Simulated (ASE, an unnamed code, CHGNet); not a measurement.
How well does each level of theory give the vacancy formation energy of fcc Ag?

Reference value: 1.21 ± 0.1 eV (measured, midpoint of the printed range, monovacancy, our sources range from 1.06 to 1.21; as tabulated in Mehl and Papaconstantopoulos (1996), arXiv:mtrl-th/9602003).

Task: What do EMT, CHGNet 0.3.0, PBE, r²SCAN, HSE06 give, and how far is each from the reference?

Result: 
| level (code) | value (eV) | difference (eV) |
|---|---|---|
| EMT (ASE) | 0.85 | -0.36 |
| CHGNet 0.3.0 | 0.50 | -0.71 |
| PBE (unnamed code) | 0.79 | -0.42 |
| r²SCAN (unnamed code) | 0.85 | -0.36 |
| HSE06 (unnamed code) | 0.95 | -0.26 |

Leaving aside HSE06 (doubt noted below): The levels aren't ranked against this reference (sources at odds).

Sites in the supercell: EMT 108, CHGNet 0.3.0 108, PBE 108, r²SCAN 108, HSE06 108. HSE06: the k mesh is coarse. HSE06: exact exchange on metals is sensitive to the k mesh and can open a false gap. HSE06: the run warned that the count of filled bands differs between k points. Each level is taken at its own relaxed cell. The unnamed code's density-functional and Hartree–Fock values are scalar-relativistic unless marked +SOC, with PAW data made under PBE.

Empirical potentials (EMT) are fitted to chosen data: where that held the value shown, agreement is built in, and what lay outside the fit can be far off. Machine-learned potentials (CHGNet 0.3.0) are trained on DFT data: a solid inside that data is no test of them.

Differences are worked out from the printed values.

The unnamed code is an electronic-structure program.
